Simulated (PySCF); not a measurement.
HLi, charge -1, doublet, at the geometry of the source list (a state made from the parent by changing its charge; the spin is typed, not shown lowest) (in this run its highest filled SCF level lies above zero, so its values depend strongly on the basis, on diffuse functions most of all); B3LYP/def2-SV(P) (PySCF).

The PySCF input:
```python
from pyscf import gto, scf, dft

mol = gto.M(
    atom='''
Li    0.38270000    0.11610000   -0.55960000
H    -0.38270000   -0.11610000    0.55960000
''',
    basis='def2-sv(p)',
    charge=-1,
    spin=1,
    verbose=5,
)

mf = dft.UKS(mol)
mf.xc = 'b3lyp'
mf.kernel()
mf.analyze()
```

Problem. What does PySCF print? Leave out banner, timings and long lists.

Solution. 
```
PySCF version 2.14.0

[INPUT] verbose = 5
[INPUT] max_memory = 4000
[INPUT] num. atoms = 2
[INPUT] num. electrons = 5
[INPUT] charge = -1
[INPUT] spin (= nelec alpha-beta = 2S) = 1
[INPUT] symmetry False subgroup None
[INPUT] Mole.unit = angstrom
[INPUT] Symbol           X                Y                Z      unit          X                Y                Z       unit  Magmom
[...]
[INPUT] ---------------- BASIS SET ----------------
[INPUT] l, kappa, [nprim/nctr], expnt,             c_1 c_2 ...
[INPUT] H
[...]
                                1.9622572         0.13796524
                                0.44453796        0.47831935
[...]
[INPUT] Li
[...]
                                40.069783447      0.047747863215
                                9.0559944389      0.20268796111
                                2.4503009051      0.48606574817
                                0.72209571855     0.43626977955
[...]
                                0.3                  1
[...]
nuclear repulsion = 1.15403825391246
number of shells = 7
number of NR pGTOs = 20
number of NR cGTOs = 11
basis = def2-sv(p)
ecp = {}

******** <class 'pyscf.dft.uks.UKS'> ********
method = UKS
initial guess = minao
damping factor = 0
level_shift factor = 0
DIIS = <class 'pyscf.scf.diis.CDIIS'>
diis_start_cycle = 1
diis_space = 8
diis_damp = 0
SCF conv_tol = 1e-09
SCF conv_tol_grad = None
SCF max_cycles = 50
direct_scf = True
direct_scf_tol = 1e-13
number electrons alpha = 3  beta = 2
XC library pyscf.dft.libxc version 7.1.2
    S. Lehtola, C. Steigemann, M. J. T. Oliveira, and M. A. L. Marques,  SoftwareX 7, 1–5 (2018)
XC functionals = b3lyp
    P. J. Stephens, F. J. Devlin, C. F. Chabalowski, and M. J. Frisch,  J. Phys. Chem. 98, 11623 (1994)
radial grids:
    Treutler-Ahlrichs [JCP 102, 346 (1995); DOI:10.1063/1.469408] (M4) radial grids

becke partition: Becke, JCP 88, 2547 (1988); DOI:10.1063/1.454033
pruning grids: <function nwchem_prune>
grids dens level: 3
symmetrized grids: False
atomic radii adjust function: <function treutler_atomic_radii_adjust>
small_rho_cutoff = 0
Set gradient conv threshold to 3.16228e-05
atom Li rad-grids = 75, ang-grids = [ 50  50  50  50  50  50  50  50  50  50  50  50  50  50  50  50  50  50
  50  50  50  50  50  50  86  86  86  86  86  86  86  86  86  86 266 266
 266 266 266 266 266 302 302 302 302 302 302 302 302 302 302 302 302 302
 302 302 302 302 302 302 302 302 266 266 266 266 266 266 266 266 266 266
 266 266 266]
atom H rad-grids = 50, ang-grids = [ 50  50  50  50  50  50  50  50  50  50  50  50  50  50  50  86  86  86
  86 266 266 266 266 266 302 302 302 302 302 302 302 302 302 302 302 302
 302 266 266 266 266 266 266 266 266 266 266 266 266 266]
tot_boxes 990, boxes in each direction [8 7 9]
Padding 6 grids
tot grids = 23536
nelec by numeric integration = [1.99862749 1.99862749]
E1 = -12.39090166893846  E2 = 3.2899013821068825  Ecoul = 5.429982327952571  Exc = -2.140080945845688
init E= -7.94696203291912
cond(S) = 76.92312234456824

  alpha mo_energy =
[-2.03489966 -0.31501725 -0.07376803 -0.00741598 -0.00741595  0.02940338
  0.11760401  0.3860659   0.49172561  0.49172582  0.71050471]
  beta  mo_energy =
[-2.03489966 -0.31501725 -0.07376803 -0.00741598 -0.00741595  0.02940338
  0.11760401  0.3860659   0.49172561  0.49172582  0.71050471]
multiplicity <S^2> = 0.75  2S+1 = 2
nelec by numeric integration = [3.00000704 2.0000007 ]
E1 = -13.827118078907418  E2 = 4.646512169359033  Ecoul = 7.157193858003199  Exc = -2.5106816886441656
cycle= 1 E= -8.02656765563592  delta_E= -0.0796  |g|= 0.154  |ddm|= 0.728
  alpha mo_energy =
[-1.66902445  0.04939368  0.10117903  0.18891403  0.22596072  0.22596086
  0.35333227  0.70633236  0.79421219  0.79421288  1.10448625]
  beta  mo_energy =
[-1.66401291  0.06302728  0.14344131  0.24030212  0.24940841  0.24940922
  0.3755816   0.71726619  0.79616543  0.79616623  1.11364366]
multiplicity <S^2> = 0.75438725  2S+1 = 2.0043825
nelec by numeric integration = [3.00003128 2.00000816]
E1 = -13.346872025853061  E2 = 4.143803759928536  Ecoul = 6.4528019356586634  Exc = -2.3089981757301272
cycle= 2 E= -8.04903001201206  delta_E= -0.0225  |g|= 0.102  |ddm|= 1.26
  alpha mo_energy =
[-1.74743825 -0.0412088   0.0665107   0.17325972  0.19798355  0.19798397
  0.31552158  0.63508874  0.7411001   0.74110192  0.9971749 ]
  beta  mo_energy =
[-1.74412788 -0.0211167   0.11799061  0.21268888  0.21268926  0.21294106
  0.33922841  0.64749047  0.74087138  0.74087166  1.01367695]
multiplicity <S^2> = 0.75129609  2S+1 = 2.0012957
nelec by numeric integration = [3.00003285 2.00000182]
E1 = -13.540663006582175  E2 = 4.320896610200592  Ecoul = 6.709717540254071  Exc = -2.38882093005348
cycle= 3 E= -8.06572814246912  delta_E= -0.0167  |g|= 0.0118  |ddm|= 0.331
  alpha mo_energy =
[-1.76197759 -0.03805189  0.05986089  0.16923163  0.19510538  0.19510576
  0.31496273  0.63226164  0.73115122  0.73115277  0.99588972]
  beta  mo_energy =
[-1.76029925 -0.02333561  0.11456804  0.20284791  0.20509505  0.20509599
  0.33608502  0.64274454  0.72991058  0.72991126  1.01227964]
multiplicity <S^2> = 0.75150636  2S+1 = 2.0015058
nelec by numeric integration = [3.00003555 2.00000158]
E1 = -13.528606627639114  E2 = 4.308576746882409  Ecoul = 6.692249866565033  Exc = -2.383673119682625
cycle= 4 E= -8.06599162684424  delta_E= -0.000263  |g|= 0.00138  |ddm|= 0.171
  alpha mo_energy =
[-1.75919801 -0.03719452  0.06052091  0.16975913  0.19616295  0.19616341
  0.31554161  0.63311762  0.73271571  0.73271812  0.99707862]
  beta  mo_energy =
[-1.75765017 -0.02309706  0.11494783  0.20315734  0.20541789  0.20541886
  0.33614019  0.64353651  0.73139044  0.73139103  1.01316033]
multiplicity <S^2> = 0.7514854  2S+1 = 2.0014849
nelec by numeric integration = [3.00003645 2.00000152]
E1 = -13.524937716257218  E2 = 4.304899297470204  Ecoul = 6.6876694415796  Exc = -2.3827701441093967
cycle= 5 E= -8.06600016487455  delta_E= -8.54e-06  |g|= 0.000382  |ddm|= 0.0425
  alpha mo_energy =
[...]
  0.33579701  0.64318494  0.73087792  0.7308785   1.01279204]
multiplicity <S^2> = 0.75141972  2S+1 = 2.0014192
nelec by numeric integration = [3.00003658 2.00000149]
E1 = -13.524841156105726  E2 = 4.3048022733020455  Ecoul = 6.687509064220112  Exc = -2.382706790918067
Extra cycle  E= -8.06600062889122  delta_E= -1.18e-11  |g|= 5.88e-07  |ddm|= 1.38e-05
converged SCF energy = -8.06600062889122  <S^2> = 0.75141972  2S+1 = 2.0014192
**** SCF Summaries ****
Total Energy =                          -8.066000628891221
Nuclear Repulsion Energy =               1.154038253912461
One-electron Energy =                  -13.524841156105726
Two-electron Energy =                    4.304802273302045
Two-electron Coulomb Energy =            6.687509064220112
DFT Exchange-Correlation Energy =       -2.382706790918067
**** MO energy ****
                             alpha | beta                alpha | beta
[...]
 ** MO coefficients (expansion on meta-Lowdin AOs) for alpha spin **
               #1        #2        #3        #4        #5
0 Li 1s          0.99963  -0.02056  -0.01148  -0.01255   0.00000
0 Li 2s          0.02191   0.46527   0.77695   0.24035  -0.00000
0 Li 3s         -0.00607   0.05808   0.36268  -0.88252   0.00001
0 Li 2px        -0.00214   0.06949  -0.16572  -0.21780  -0.80027
0 Li 2py        -0.00065   0.02109  -0.05028  -0.06606   0.29847
0 Li 2pz         0.00313  -0.10162   0.24232   0.31845  -0.48538
0 Li 3px        -0.00216   0.04584  -0.03265  -0.03974  -0.15217
0 Li 3py        -0.00066   0.01391  -0.00991  -0.01205   0.05675
0 Li 3pz         0.00316  -0.06704   0.04774   0.05809  -0.09230
1 H 1s           0.01346   0.86708  -0.37832  -0.00098  -0.00001
1 H 2s          -0.00214   0.07420  -0.17146  -0.07024   0.00000
               #6        #7        #8        #9        #10
0 Li 1s         -0.00000  -0.00176  -0.00283   0.00000  -0.00000
0 Li 2s         -0.00000   0.30805   0.09585  -0.00000  -0.00000
0 Li 3s         -0.00000  -0.28837  -0.00435   0.00000  -0.00000
0 Li 2px        -0.16091   0.47567   0.05543   0.14627   0.05193
0 Li 2py        -0.92115   0.14429   0.01682  -0.08109   0.16530
0 Li 2pz        -0.30115  -0.69553  -0.08105   0.08321   0.06981
0 Li 3px        -0.03060   0.03047  -0.43085  -0.76926  -0.27309
0 Li 3py        -0.17515   0.00925  -0.13072   0.42645  -0.86934
0 Li 3pz        -0.05726  -0.04455   0.63001  -0.43760  -0.36712
1 H 1s           0.00001  -0.26253  -0.04467  -0.00000   0.00000
1 H 2s           0.00000  -0.13847   0.61582   0.00001  -0.00001
               #11
0 Li 1s          0.00309
0 Li 2s          0.13243
0 Li 3s         -0.05521
0 Li 2px        -0.02287
0 Li 2py        -0.00694
0 Li 2pz         0.03344
0 Li 3px         0.34390
0 Li 3py         0.10432
0 Li 3pz        -0.50286
1 H 1s          -0.18424
1 H 2s           0.74950
 ** MO coefficients (expansion on meta-Lowdin AOs) for beta spin **
               #1        #2        #3        #4        #5
0 Li 1s          0.99965  -0.02046  -0.00606  -0.01512   0.00001
0 Li 2s          0.02166   0.50278   0.65514   0.51305  -0.00020
0 Li 3s         -0.00613   0.06617   0.60906  -0.76545   0.00030
0 Li 2px        -0.00173   0.08162  -0.06290  -0.16935  -0.81019
0 Li 2py        -0.00052   0.02476  -0.01909  -0.05115   0.21045
0 Li 2pz         0.00252  -0.11935   0.09197   0.24699  -0.51055
0 Li 3px        -0.00223   0.04382  -0.02112  -0.04306  -0.16240
0 Li 3py        -0.00068   0.01329  -0.00641  -0.01301   0.04219
0 Li 3pz         0.00327  -0.06408   0.03089   0.06283  -0.10235
1 H 1s           0.01294   0.84174  -0.40153  -0.17245   0.00007
1 H 2s          -0.00192   0.07853  -0.15605  -0.15040   0.00006
               #6        #7        #8        #9        #10
0 Li 1s         -0.00000  -0.00139  -0.00292  -0.00000   0.00000
0 Li 2s          0.00002  -0.16474   0.09296   0.00000   0.00000
0 Li 3s         -0.00005   0.18882  -0.00984   0.00000  -0.00000
0 Li 2px        -0.08506  -0.51568   0.06101  -0.01579   0.16255
0 Li 2py        -0.94324  -0.15644   0.01850   0.19369  -0.00351
0 Li 2pz        -0.25383   0.75406  -0.08920   0.02940   0.11043
0 Li 3px        -0.01705  -0.04544  -0.43164   0.07873  -0.81090
0 Li 3py        -0.18908  -0.01378  -0.13096  -0.96627   0.01753
0 Li 3pz        -0.05089   0.06644   0.63117  -0.14663  -0.55092
1 H 1s          -0.00001   0.24207  -0.05839   0.00000  -0.00000
1 H 2s          -0.00001   0.11376   0.61153  -0.00001   0.00000
               #11
0 Li 1s          0.00301
0 Li 2s          0.13611
0 Li 3s         -0.05445
0 Li 2px        -0.02712
0 Li 2py        -0.00822
0 Li 2pz         0.03966
0 Li 3px         0.34202
0 Li 3py         0.10375
0 Li 3pz        -0.50011
1 H 1s          -0.19578
1 H 2s           0.74829

To work with the spin densities directly, `use mulliken_meta_spin()` only printing them here.

 ** Mulliken spin pop alpha/beta on meta-lowdin orthogonal AOs **
 ** Mulliken Spin Density (per AO)  **
spin_pop of  0 Li 1s        0.00011
spin_pop of  0 Li 2s        0.56736
spin_pop of  0 Li 3s        0.13053
spin_pop of  0 Li 2px       0.02563
spin_pop of  0 Li 2py       0.00236
spin_pop of  0 Li 2pz       0.05481
spin_pop of  0 Li 3px       0.00125
spin_pop of  0 Li 3py       0.00011
spin_pop of  0 Li 3pz       0.00267
spin_pop of  1 H 1s        0.18644
spin_pop of  1 H 2s        0.02874
 ** Mulliken Spin Density (per atom)  **
spin density of  0 Li =      0.78482
spin density of  1 H =      0.21518
 ** Mulliken pop alpha/beta on meta-lowdin orthogonal AOs **
 ** Mulliken pop       alpha | beta **
[...]
In total             3.00000 | 2.00000
 ** Mulliken atomic charges   ( Nelec_alpha | Nelec_beta ) **
charge of  0Li =     -0.35509  (     2.06995      1.28514 )
charge of  1H =     -0.64491  (     0.93005      0.71486 )

WARN: System has nonzero charge -1; the dipole moment is origin-dependent.
Location of origin: [0. 0. 0.]

Dipole moment(X, Y, Z, Debye): -0.89562, -0.27171,  1.30960
```
